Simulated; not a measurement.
In plane-wave PAW PBEsol, Hf in the hcp (Mg type) structure (P6_3/mmc) relaxes to a = 3.160 Å, c = 4.996 Å. Hf has 12 nearest neighbours from 3.09 Å (anticuboctahedral).

Electronic character: metallic (no gap). Gap from PBEsol with spin–orbit coupling: none (metallic).

An equation-of-state fit gives a bulk modulus of 114 GPa. The relaxed-ion elastic constants in GPa are C11 = 181, C12 = 79.6, C13 = 72.8, C33 = 207, C44 = 49.1. The elastic constants imply a Debye temperature near 234 K. The highest mode at Γ lies at 111 cm⁻¹.

Measured, for comparison: V (Å³/atom) 22.30 [static lattice; 0 K; as given in K. Lejaeghere, V. Van Speybroeck, G. Van Oost et al., Critical reviews in solid state and materials sciences (2013), arXiv:1204.2733] against 21.61; B₀ (GPa) 110 [static lattice; 0 K; as given in Vázquez-Parga, Fernández-Martínez, Viñes, J. Chem. Theory Comput. (2023), doi:10.1021/acs.jctc.3c00612] against 114. The calculation is for a static lattice.

The cell was relaxed with PBEsol under the symmetry of its start; of distortions, only those at the zone centre were tested. The run is not spin-polarised. As this level gives no gap, shear constants depend on the k-mesh and smearing (Fermi–Dirac, 0.1 eV here). As this level gives no gap, phonon frequencies hold no LO–TO term and depend on the k-mesh and smearing (Fermi–Dirac, 0.1 eV here). Axis ratios of metals converge slowly with the k-mesh, so a and c are less sure than the volume. Spin–orbit coupling is left out wherever it is not named.

Potentials: the earlier of the program's two PAW sets. The files were generated under PBE; for other functionals the program regenerates the frozen cores, and for LDA and PBEsol the local potential too.
